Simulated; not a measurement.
# BF+ (doublet): correlated methods under varied settings

Aim: run BF+ (doublet) at one geometry under a spread of methods and options, and see what each costs and gives.

Computed with an electronic-structure code, Gaussian basis. Level: the settings change from run to run.

7 further runs of the same task are left out: 1 that didn't finish, 6 set aside as unsound or not needed.

## Step 1: The system

The geometry is a PBE0/def2-TZVP stationary point (not a proven minimum) of the parent state, kept for this charge and spin.

2 atoms, charge 1, spin multiplicity 2.

Atoms are counted from 1 here; the program's logs count them from 0.

Bond lengths: B1–F2 1.263 Å.

## Step 2: BCCD(T) on UHF/6-31++G**

The input, in.yaml:

```yaml
crystal:
  periodic: [false, false, false]
  atoms:
    - {symbol: B, position_ang: [0.000000, 0.000000, 0.000000]}
    - {symbol: F, position_ang: [0.000000, 0.000000, 1.263100]}
basis:
  gaussian: {orbitals: "6-31++G**", point_charges: [{charge: -1.00, position_ang: [3.916, -0.815, -0.054]}]}
total_charge: 1
magnetization: {spin_polarized: true, initial_magnetization: 1}
correlation: {method: bccd_t, electrons: outside_noble_gas}
accuracy: high
```

Started as:

```sh
> dft run in.yaml --threads 1 --pin off --events-out ev --progress --plain --max-ram 2393MiB
```

Log, shortened:

```text
Functional definition: HF
  name "HF"
  cite "Fock, Z. Phys. 61, 126 (1930) doi:10.1007/BF01340294"
  parent pbe
[...]
633 factors; integrals over basis functions are off by at most 3.7e-9 eV
[...]
mean field -3370.96155675 eV, -123.8805522907 hartree, gradient 1.2e-8 eV, S^2 0.753093; 2 other end points of the search recorded, 0 dependent functions left out
2 core orbitals not correlated: weight in the atoms' cores, before any rotation towards them, 1.000 or more for the frozen orbitals, at most 0.000 for the correlated occupied ones
reference -3370.96155675 eV, -123.8805522907 hartree; 5, 4 occupied and 31, 32 virtual orbitals, 633 factors
second order -5.73647207 eV of doubles, -0.00000000 eV of singles
cycle   1  -5.50784077 eV  change    2.3e-1 eV  update   8.7e-2
[...]
cycle  23  -5.75423710 eV  change   1.8e-10 eV  update  6.9e-10
perturbative correction -0.21981224 eV, -0.0080779508 hartree
Total energy: -3376.93560609 eV, -124.1000945546 hartree
```

It took 7.5 s on 1 thread of AMD EPYC, shared host.

From the report: ⟨S²⟩ of the determinant 0.753 (pure doublet: 0.75); correlation -5.9740 eV; largest double amplitude 0.03.

## Step 3: CASSCF(3,2)/def2-mTZVP

The input, in.yaml:

```yaml
crystal:
  periodic: [false, false, false]
  atoms:
    - {symbol: B, position_ang: [0.000000, 0.000000, 0.000000]}
    - {symbol: F, position_ang: [0.000000, 0.000000, 1.263100]}
basis:
  gaussian: {orbitals: def2-mTZVP}
total_charge: 1
magnetization: {spin_polarized: false, initial_magnetization: 1}
correlation: {active_space: {window: {electrons: 3, orbitals: 2}}}
```

Launched as before.

Log:

```text
Functional definition: HF
  name "HF"
  cite "Fock, Z. Phys. 61, 126 (1930) doi:10.1007/BF01340294"
  parent pbe
  exchange = exact_x
  correlation = 0
321 factors; integrals over basis functions are off by at most 1.4e-3 eV
mean field evaluation 1: about -3360.4507 eV, gradient 7.0e1 eV
mean field evaluation 2: about -3360.4532 eV, gradient 7.0e1 eV
mean field evaluation 4: about -3368.4346 eV, gradient 3.9e0 eV
mean field evaluation 8: about -3368.5200 eV, gradient 1.1e-1 eV
mean field evaluation 16: about -3361.6996 eV, gradient 3.1e-6 eV
mean field -3368.52004603 eV, -123.7908284268 hartree, gradient 4.7e-6 eV, S^2 0.750000; 3 other end points of the search recorded, 0 dependent functions left out
reference -3368.52004603 eV, -123.7908284268 hartree; 7, 6 occupied and 31, 32 virtual orbitals, 321 factors
state -3368.52004603 eV, -123.7908284268 hartree
Total energy: -3368.52004603 eV, -123.7908284268 hartree
```

Run time: 2.4 s. Hardware: 1 thread of AMD EPYC, shared host.

From the report: 2 determinants; active occupations 2.00, 1.00. With so small a space the active step adds no correlation: the energy is the mean field's.

## Step 4: MRCISD+Q(relaxed)(7,6)/6-31G

The input, in.yaml:

```yaml
crystal:
  periodic: [false, false, false]
  atoms:
    - {symbol: B, position_ang: [0.000000, 0.000000, 0.000000]}
    - {symbol: F, position_ang: [0.000000, 0.000000, 1.263100]}
basis:
  gaussian: {orbitals: 6-31G}
total_charge: 1
magnetization: {spin_polarized: false, initial_magnetization: 1}
correlation: {method: fic_mrcisd_q_relaxed, electrons: outside_noble_gas, active_space: {window: {electrons: 7, orbitals: 6}}}
accuracy: high
```

The command is unchanged.

Log, shortened:

```text
Functional definition: HF
  name "HF"
  cite "Fock, Z. Phys. 61, 126 (1930) doi:10.1007/BF01340294"
  parent pbe
[...]
352 factors; integrals over basis functions are off by at most 3.4e-9 eV
[...]
mean field -3365.71701308 eV, -123.6878188658 hartree, gradient 9.3e-9 eV, S^2 0.750000; 3 other end points of the search recorded, 0 dependent functions left out
reference -3365.71701308 eV, -123.6878188658 hartree; 7, 6 occupied and 11, 12 virtual orbitals, 352 factors
state -3367.30608010 eV, -123.7462160017 hartree
contracted CI cycle   1: correlation 0.00000000 eV, 0.0000000000 hartree, residual 1.68e1 eV
contracted CI cycle   2: correlation -2.48718723 eV, -0.0914024446 hartree, residual 3.73e0 eV
contracted CI cycle   3: correlation -2.67408091 eV, -0.0982706607 hartree, residual 2.00e0 eV
contracted CI cycle   4: correlation -2.72970890 eV, -0.1003149519 hartree, residual 1.01e0 eV
[...]
contracted CI cycle  10: correlation -2.74366846 eV, -0.1008279563 hartree, residual 5.33e-3 eV
contracted CI cycle  11: correlation -2.74366885 eV, -0.1008279703 hartree, residual 2.61e-3 eV
contracted CI cycle  12: correlation -2.74366893 eV, -0.1008279733 hartree, residual 1.11e-3 eV
contracted CI cycle  13: correlation -2.74366894 eV, -0.1008279739 hartree, residual 4.54e-4 eV
contracted CI cycle  14: correlation -2.74366894 eV, -0.1008279740 hartree, residual 1.69e-4 eV
contracted CI cycle  15: correlation -2.74366894 eV, -0.1008279740 hartree, residual 7.77e-5 eV
contracted CI cycle  16: correlation -2.74366894 eV, -0.1008279740 hartree, residual 3.92e-5 eV
contracted CI cycle  17: correlation -2.74366894 eV, -0.1008279740 hartree, residual 1.59e-5 eV
contracted CI cycle  18: correlation -2.74366894 eV, -0.1008279740 hartree, residual 6.56e-6 eV
state -3367.30608010 eV, -123.7462160017 hartree; corrected -3370.16613490 eV, -123.8513210768 hartree
Total energy: -3370.16613490 eV, -123.8513210768 hartree
```

Wall time 6.5 s (1 thread of AMD EPYC, shared host).

From the report: 152 determinants; active occupations 2.00, 1.98, 1.98, 1.00, 0.02, 0.02.

## Step 5: CCSD(T)/STO-3G

The input, in.yaml:

```yaml
crystal:
  periodic: [false, false, false]
  atoms:
    - {symbol: B, position_ang: [0.000000, 0.000000, 0.000000]}
    - {symbol: F, position_ang: [0.000000, 0.000000, 1.263100]}
basis:
  gaussian: {orbitals: STO-3G}
total_charge: 1
magnetization: {spin_polarized: true, initial_magnetization: 1}
hamiltonian: {xc: {name: r2SCAN}}
correlation: {method: ccsd_t, electrons: all}
accuracy: high
output: {forces: true}
```

Launched as before.

Log, shortened:

```text
Functional definition: r2SCAN
  name "r2SCAN"
  cite "Furness, Kaplan, Ning, Perdew & Sun, J. Phys. Chem. Lett. 11, 8208 (2020) doi:10.1021/acs.jpclett.0c02405"
  cite "Furness, Kaplan, Ning, Perdew & Sun, J. Phys. Chem. Lett. 11, 9248 (2020) doi:10.1021/acs.jpclett.0c03077"
  parent r2scan
[...]
149 factors; integrals over basis functions are off by at most 4.4e-8 eV
[...]
mean field -3334.36495309 eV, -122.5356519122 hartree, gradient 3.1e-9 eV, S^2 0.765542; 0 other end points of the search recorded, 0 dependent functions left out
reference -3322.06745437 eV, -122.0837271699 hartree; 7, 6 occupied and 3, 4 virtual orbitals, 149 factors
second order -2.24118341 eV of doubles, -0.30491519 eV of singles
cycle   1  -1.82716411 eV  change    6.6e-1 eV  update   1.4e-1
[...]
cycle  21  -2.19319868 eV  change  -2.9e-10 eV  update  3.8e-10
perturbative correction -0.34568576 eV, -0.0127037173 hartree
[...]
Total energy: -3324.60633881 eV, -122.1770294522 hartree
Atom 0 at     0.000000     0.000000     0.000000 Å, force    -0.000000    -0.000000     1.240054 eV/Å
Atom 1 at     0.000000     0.000000     1.263100 Å, force     0.000000     0.000000    -1.240054 eV/Å
Dipole moment:     0.000000     0.000000    -0.547032 e Å
```

It took 9 s on 1 thread of AMD EPYC, shared host.

From the report: ⟨S²⟩ of the determinant 0.766 (pure doublet: 0.75); correlation -2.5389 eV; T1 0.007; largest double amplitude 0.06. The orbitals are Kohn-Sham ones, so correlation energy and T1 don't compare with those on Hartree-Fock orbitals.

## Step 6: All runs side by side

Where basis and cores are those of an earlier FCI/6-31G run (-3370.1704 eV), and the state is the same kind, the miss against it is given.

```
                                           level         correlated  functions  energy (eV)  from FCI (meV)   time
BCCD(T) on UHF/6-31++G** (beside a point charge)  outside noble gas         38   -3376.9356                  7.5 s
                          CASSCF(3,2)/def2-mTZVP                            38   -3368.5200                  2.4 s
                    MRCISD+Q(relaxed)(7,6)/6-31G  outside noble gas         18   -3370.1661             4.3  6.5 s
             CCSD(T)/STO-3G (on r2SCAN orbitals)                all         10   -3324.6063                    9 s
```

## Step 7: Outcome

| quantity | value |
| --- | --- |
| runs | 4 |
| quickest | CASSCF(3,2)/def2-mTZVP, 2.4 s |
| slowest | CCSD(T)/STO-3G (on r2SCAN orbitals), 9 s |

What this shows: Total energies in different bases, with other cores or another treatment of relativity can't be set against each other. CCSD(T)/STO-3G (on r2SCAN orbitals) took 4 times as long as CASSCF(3,2)/def2-mTZVP; the jobs differ in more than the method.
